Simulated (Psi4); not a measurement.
**M06-2X/6-311+G(d,p) run of C3H3N (acrylonitrile)**

What is the vertical ionisation energy of C3H3N (acrylonitrile) at M06-2X/6-311+G**? 

The calculation is run with Psi4 1.11.

**What was measured.**

NIST CCCBDB quotes, for the gas: dipole moment 3.87 D.

The runs below are set against these values where they give the same quantity.

### 1 The structure to begin with

C3H3N has 7 atoms, charge 0, and is taken as a singlet. As SMILES, `C=CC#N`. The coordinates come from a PBE0-D4/def2-TZVP relaxation.

Bond lengths: C1–C2 1.329 Å, C2–C3 1.423 Å, C3–N4 1.152 Å, C1–H5 1.083 Å, C1–H6 1.083 Å, C2–H7 1.085 Å. Angles: C1–C2–C3 122.7°, C2–C3–N4 178.9°, C1–C2–H7 121.5°, C3–C2–H7 115.8°, C2–C1–H5 121.6°, C2–C1–H6 120.6°, H5–C1–H6 117.9°.

### 2 Energy and forces at M06-2X/6-311+G(d,p)

Contents of job.py:

```python
import psi4

psi4.set_memory(2200000000)
psi4.set_num_threads(1)
psi4.core.set_output_file('output.dat', False)

mol = psi4.geometry("""
0 1
C     -0.540840     0.829550    -0.350560
C      0.371580     0.105220     0.289410
C      0.413320    -1.315880     0.218830
N      0.465120    -2.465750     0.175380
H     -1.304630     0.366690    -0.963300
H     -0.540500     1.909410    -0.272510
H      1.135950     0.570750     0.902750
symmetry c1
""")

options = {'basis': '6-311+G**', 'puream': True, 'e_convergence': 1e-09, 'd_convergence': 1e-08, 'scf_type': 'pk', 'dft_radial_points': 99, 'dft_spherical_points': 590}
psi4.set_options(options)

e_tot, wfn = psi4.gradient('M06-2X', return_wfn=True)
psi4.oeprop(wfn, 'QUADRUPOLE', 'MULLIKEN_CHARGES', 'LOWDIN_CHARGES', title='M06-2X')
print('gradient / Eh bohr^-1')
print(e_tot.np.round(6))
print(f'energy = {wfn.energy():.10f} Eh')
```

Started as:

```bash
python job.py
```

output.dat:

```text
[...]
  Running in c1 symmetry.
[...]
  Nuclear repulsion =   90.529370654291583
[...]
  Multiplicity = 1
[...]
  Nalpha       = 14
  Nbeta        = 14
[...]
    Number of basis functions: 106
[...]
   @RKS iter   1:  -170.62106891640332   -7.22571e-01   5.82005e-03 DIIS/ADIIS
[...]
   @RKS iter  11:  -170.80312308851867   -1.60014e-11   8.71949e-09 DIIS
[...]
    Orbital Energies [Eh]
    ---------------------
    Doubly Occupied:
       1A    -14.761572     2A    -10.600974     3A    -10.586552
       4A    -10.586183     5A     -1.029298     6A     -0.924653
       7A     -0.748637     8A     -0.620516     9A     -0.556897
      10A     -0.487912    11A     -0.459216    12A     -0.448749
      13A     -0.411653    14A     -0.356394
[...]
  @RKS Final Energy:  -170.80312308851867
   => Energetics <=
    Nuclear Repulsion Energy =             90.5293706542915828
    One-Electron Energy =                -407.9097078674955128
    Two-Electron Energy =                 158.2277896764186949
    DFT Exchange-Correlation Energy =     -11.6505755517334464
    Empirical Dispersion Energy =           0.0000000000000000
    VV10 Nonlocal Energy =                  0.0000000000000000
    Total Energy =                       -170.8031230885186744
[...]
  -Total Gradient:
     Atom            X                  Y                   Z
    ------   -----------------  -----------------  -----------------
       1        0.001302800014    -0.000469499297     0.000955099814
       2       -0.001713333891    -0.008077472769    -0.001885998251
       3       -0.000180615236     0.011645354309     0.000706613343
       4        0.000318592833    -0.003847491803    -0.000036368104
       5       -0.000051016278     0.000198179296    -0.000026802707
       6       -0.000137125673     0.000178176113    -0.000088077563
       7        0.000458479371     0.000372124925     0.000373787091
[...]
 Multipole Moments:
 ------------------------------------------------------------------------------------
     Multipole            Electronic (a.u.)      Nuclear  (a.u.)        Total (a.u.)
 ------------------------------------------------------------------------------------
 L = 1.  Multiply by 2.5417464519 to convert [e a0] to [Debye]
 Dipole X            :          0.9361479           -1.1285732           -0.1924253
 Dipole Y            :         -3.0157171            4.5956901            1.5799731
 Dipole Z            :          0.4930704           -0.5253293           -0.0322590
 Magnitude           :                                                    1.5919746
 L = 2.  Multiply by 1.3450342976 to convert [e a0^2] to [Debye ang]
 Quadrupole XX       :        -44.7808260           28.0170503          -16.7637757
 Quadrupole XY       :         44.1247630          -43.8182673            0.3064957
[...]
  Mulliken Charges: (a.u.)
   Center  Symbol    Alpha    Beta     Spin     Total
       1     C     3.17436  3.17436  0.00000 -0.34872
       2     C     2.91448  2.91448  0.00000  0.17105
       3     C     3.04130  3.04130  0.00000 -0.08261
       4     N     3.65059  3.65059  0.00000 -0.30117
       5     H     0.40762  0.40762  0.00000  0.18477
       6     H     0.41155  0.41155  0.00000  0.17689
       7     H     0.40010  0.40010  0.00000  0.19979
   Total alpha = 14.00000, Total beta = 14.00000, Total charge = -0.00000
  Lowdin Charges: (a.u.)
[...]
```

The script printed:

```text
gradient / Eh bohr^-1
[[ 1.3030e-03 -4.6900e-04  9.5500e-04]
 [-1.7130e-03 -8.0770e-03 -1.8860e-03]
 [-1.8100e-04  1.1645e-02  7.0700e-04]
 [ 3.1900e-04 -3.8470e-03 -3.6000e-05]
 [-5.1000e-05  1.9800e-04 -2.7000e-05]
 [-1.3700e-04  1.7800e-04 -8.8000e-05]
 [ 4.5800e-04  3.7200e-04  3.7400e-04]]
energy = -170.8031230885 Eh
```

It took 29 s on 1 thread of Intel Xeon 6975P-C (Granite Rapids), shared host; peak memory 0.99 GiB.

### 3 The doublet cation, same level

Contents of job.inp:

```
memory 2200 MB

molecule system {
  1 2
  C     -0.540840     0.829550    -0.350560
  C      0.371580     0.105220     0.289410
  C      0.413320    -1.315880     0.218830
  N      0.465120    -2.465750     0.175380
  H     -1.304630     0.366690    -0.963300
  H     -0.540500     1.909410    -0.272510
  H      1.135950     0.570750     0.902750
  symmetry c1
}

set {
  basis                6-311+G**
  reference            uks
  puream               true
  e_convergence        1e-09
  d_convergence        1e-08
  scf_type             pk
  dft_radial_points    99
  dft_spherical_points 590
  maxiter              100
}

E = gradient('m06-2x')
```

Started as:

```bash
psi4 -i job.inp -o job.out -n 1
```

job.out:

```text
[...]
  Running in c1 symmetry.
[...]
  Nuclear repulsion =   90.529370654291583
[...]
  Multiplicity = 2
[...]
  Nalpha       = 14
  Nbeta        = 13
[...]
    Number of basis functions: 106
[...]
   @UKS iter   1:  -170.32250320528860   -4.24005e-01   3.80042e-03 ADIIS/DIIS
[...]
   @UKS iter  16:  -170.39936550686662   -2.75691e-12   6.72265e-09 DIIS
[...]
   @S^2 Observed:                7.724104095E-01
[...]
    Orbital Energies [Eh]
    ---------------------
    Alpha Occupied:
       1A    -15.045855     2A    -10.899881     3A    -10.887082
       4A    -10.849670     5A     -1.307475     6A     -1.220935
       7A     -1.020493     8A     -0.892282     9A     -0.834803
      10A     -0.749198    11A     -0.735713    12A     -0.706791
      13A     -0.672046    14A     -0.648122
    Alpha Virtual:
      15A     -0.302321    16A     -0.185924    17A     -0.146604
      18A     -0.130168    19A     -0.120852    20A     -0.116814
      21A     -0.098070    22A     -0.080300    23A     -0.074447
      24A     -0.059606    25A     -0.052037    26A     -0.041618
[...]
  @UKS Final Energy:  -170.39936550686662
   => Energetics <=
    Nuclear Repulsion Energy =             90.5293706542915828
    One-Electron Energy =                -400.2654782427587179
    Two-Electron Energy =                 150.8178211776051967
    DFT Exchange-Correlation Energy =     -11.4810790960046791
    Empirical Dispersion Energy =           0.0000000000000000
    VV10 Nonlocal Energy =                  0.0000000000000000
    Total Energy =                       -170.3993655068666158
  UHF NO Occupations:
  HONO-2 :   12  A 1.9993931
  HONO-1 :   13  A 1.9900694
[...]
 Multipole Moments:
 ------------------------------------------------------------------------------------
     Multipole            Electronic (a.u.)      Nuclear  (a.u.)        Total (a.u.)
 ------------------------------------------------------------------------------------
 L = 1.  Multiply by 2.5417464519 to convert [e a0] to [Debye]
 Dipole X            :          0.7130100           -1.1285732           -0.4155633
 Dipole Y            :         -2.3973469            4.5956901            2.1983433
 Dipole Z            :          0.3683083           -0.5253293           -0.1570211
 Magnitude           :                                                    2.2427799
[...]
  -Total Gradient:
     Atom            X                  Y                   Z
    ------   -----------------  -----------------  -----------------
       1        0.052755785316    -0.036589582563     0.037384674256
       2       -0.055039266658     0.062730698529    -0.037240054951
       3        0.003910609389    -0.059089007224    -0.001282512752
       4       -0.001257352378     0.035052107608     0.001567940054
       5        0.002154452838     0.000735750867     0.001687167675
       6       -0.000134797418    -0.002562561619    -0.000286285955
       7       -0.002408343607    -0.000270406034    -0.001844791638
[...]
```

It took 57 s on 1 thread of Intel Xeon 6975P-C (Granite Rapids), shared host; peak memory 1 GiB.

### 4 Outcome

At M06-2X/6-311+G**:

```
                                          quantity          value
                       singlet C3H3N: total energy  -170.80312 Eh
                      singlet C3H3N: dipole moment         4.05 D
                        singlet C3H3N: HOMO energy       -9.70 eV
                        singlet C3H3N: LUMO energy       -0.86 eV
                      singlet C3H3N: HOMO–LUMO gap        8.83 eV
           singlet C3H3N: largest force on an atom     0.600 eV/Å
                      doublet cation: total energy  -170.39937 Eh
doublet cation: HOMO energy (highest over α and β)      -17.64 eV
 doublet cation: LUMO energy (lowest over α and β)      -12.18 eV
                              doublet cation: ⟨S²⟩          0.772
          doublet cation: largest force on an atom     4.699 eV/Å
vertical ionisation energy (to the doublet cation)      10.987 eV
```

What this shows: The vertical ionisation energy comes to 10.99 eV (253 kcal/mol). The largest force (singlet C3H3N) is 0.60 eV/Å: the shape isn't a stationary point for this species at this level. −ε(HOMO) before ionisation, 9.70 eV, is 1.29 eV below this ionisation energy. At M06-2X/6-311+G**: Experiment gives 3.87 D for the dipole moment (NIST CCCBDB), so the computed value is 0.18 D (5 %) too high.
